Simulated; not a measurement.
**Sb$_{3}$Rh: computed property card**

Sb3Rh:
```xyz
16
Lattice="-4.6239 4.6239 4.6239 4.6239 -4.6239 4.6239 4.6239 4.6239 -4.6239" Properties=species:S:1:pos:R:3 pbc="T T T"
Rh     2.3120     2.3120     2.3120
Rh     2.3120     2.3120    -2.3120
Rh    -2.3120     2.3120     2.3120
Rh     2.3120    -2.3120     2.3120
Sb     0.0000     3.1404     1.4339
Sb     0.0000     6.1074     1.4339
Sb     4.6239     1.4835     3.1900
Sb     4.6239    -1.4835     3.1900
Sb     1.4339     0.0000     3.1404
Sb     1.4339     0.0000     6.1074
Sb     3.1900     4.6239     1.4835
Sb     3.1900     4.6239    -1.4835
Sb     3.1404     1.4339     0.0000
Sb     6.1074     1.4339     0.0000
Sb     1.4835     3.1900     4.6239
Sb    -1.4835     3.1900     4.6239
```

Space group Im-3 (No. 204); conventional cell a = b = c = 9.2478 Å, α = β = γ = 90.00°.

Method: plane-wave PAW PBEsol. Structure relaxed to zero pressure with the same functional. Other levels are named where they apply.

### Cell and energy

```yaml
volume_per_atom: 24.72 Å³
density: 7.86 g/cm³
Formation energy from the elements (no fitted shifts): -0.41 eV/atom
```

### Electronic structure

```yaml
electronic_character: no gap, with almost no states at the Fermi level (zero-gap or semimetallic)
Density of states at the Fermi level: 0.00 states/eV per atom (mean over ±0.08 eV)
Gap with spin–orbit coupling: none (metallic)
```

### Mechanics

```yaml
Bulk modulus (Birch–Murnaghan fit): 100 GPa
Pressure derivative B′: 4.9
```

### Charges

```yaml
bader_charges: Rh -0.67, Sb +0.22 e
```

Measured values beside these (the calculation is for a static lattice, so differences also hold thermal and zero-point effects unless the basis says static lattice):

| quantity | measured | PBEsol | basis and source |
|---|---|---|---|
| gap (eV) | 0.80 | 0.00 (0.00 with spin–orbit coupling) | temperature not stated; as given in Sangtae Kim, Miso Lee, Changho Hong et al., Scientific Data (2020), doi:10.1038/s41597-020-00723-8 |

The workflow started from an entry of the Crystallography Open Database (COD). Its standing as an ambient phase is unchecked. The cell was relaxed with PBEsol under the symmetry of its start; whether a distortion lowers the energy is not shown. No spin polarisation was allowed. The references are the lowest solids computed at this level, not always the standard phases. Scalar-relativistic: spin–orbit coupling is off unless named, which matters more the heavier the elements.

Potentials: the later of the program's two PAW sets.
